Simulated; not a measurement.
### Question
MgF$_{2}$ (rutile, P4_2/mnm) is relaxed with DFT-PBE with PAW potentials. What lattice parameters of the conventional cell result?

### Answer
a = 4.698 Å, c = 3.093 Å.

### Question
Give the free coordinates with the occupied sites.

### Answer
In one choice of origin and axes:

```tsv
atom	site	symmetry	x	y	z
Mg	2a	m.mm	0.0000	0.0000	0.0000
F	4f	m.2m	0.3036	0.3036	0.0000
```

### Question
Is it a metal or does it have a gap at this level?

### Answer
A gap of 6.84 eV, direct.

Measured, for comparison: gap (eV) 12.40 [temperature not stated; as given in Andrés Aguado, Andrés Ayuela, José M. López et al., Journal of the Physical Society of Japan (1999), arXiv:cond-mat/9901145] against 6.84. The calculation is for a static lattice.

Symmetry was held in the PBE relaxation.

Potentials: the later of the program's two PAW sets.
